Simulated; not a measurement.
Question: C (graphite, P6_3/mmc) is relaxed with the unnamed program at the PBE level (PAW). What lattice parameters of the conventional cell result?

Answer: a = 2.466 Å, c = 8.663 Å.

Question: Is it a metal or does it have a gap at this level?

Answer: No gap at this level.

Measured, for comparison: c (Å) 6.670 [0 K or low temperature; as given in Kristian Berland, Øyvind Borck, Per Hyldgaard, Computer Physics Communications (2010), arXiv:1007.3305] against 8.663 (so far off that another phase or state, or a fault of the measured value, is possible). The calculation is for a static lattice.

Symmetry was held in the PBE relaxation. The volume lies over 15 % above that of the usual cell of this phase: another minimum, or an error of the functional. A crystal of weakly bound layers computed without a dispersion correction: the cell and the soft elastic constants depend strongly on that.

Potentials: the later of the program's two PAW sets.
